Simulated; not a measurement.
System: chalcopyrite CdSnP₂. Method: LDA (PAW).

Numerical settings: plane-wave cutoff 520 eV, 8×8×8 k mesh, Fermi–Dirac smearing 0.01 eV, scalar-relativistic PAW data made under PBE.

Shape and atoms are relaxed at each volume.

The direct gap at Γ against volume; x = 100 ln(V/24.373 Å³). One gap is withheld.

```json
[
 {"V (Å³/atom)": "23.398", "x": "-4.08", "gap (eV)": "?"},
 {"V (Å³/atom)": "23.885", "x": "-2.02", "gap (eV)": "0.445"},
 {"V (Å³/atom)": "24.373", "x": "0.00", "gap (eV)": "0.354"},
 {"V (Å³/atom)": "24.860", "x": "1.98", "gap (eV)": "0.263"},
 {"V (Å³/atom)": "25.348", "x": "3.92", "gap (eV)": "0.176"}
]
```

Problem. Fit a straight line to the rows shown, give the volume deformation potential and predict the withheld gap.

Solution. Means of the 4 rows: x̄ = 0.970, ȳ = 0.3095 eV. Σ(x − x̄)(y − ȳ) = -0.8891 and Σ(x − x̄)² = 19.604, so the slope is -0.0454 eV per unit of x, and dE_g/d ln V = -4.5 eV. At x = -4.08: 0.3095 + (-0.0454) × (-4.08 − (0.970)) = 0.539 eV. The run gives 0.539 eV, 0.000 eV below the line.

Measured, for comparison: band gap 1.17 eV (temperature not stated, not corrected to a static lattice, direct or pseudo-direct at Γ; as tabulated in Ghosh et al. (2024), arXiv:2401.16805).

Spin–orbit coupling is not included.

Note: the relaxation could not lower the start's symmetry, so the cell can be a saddle point above a distorted one.
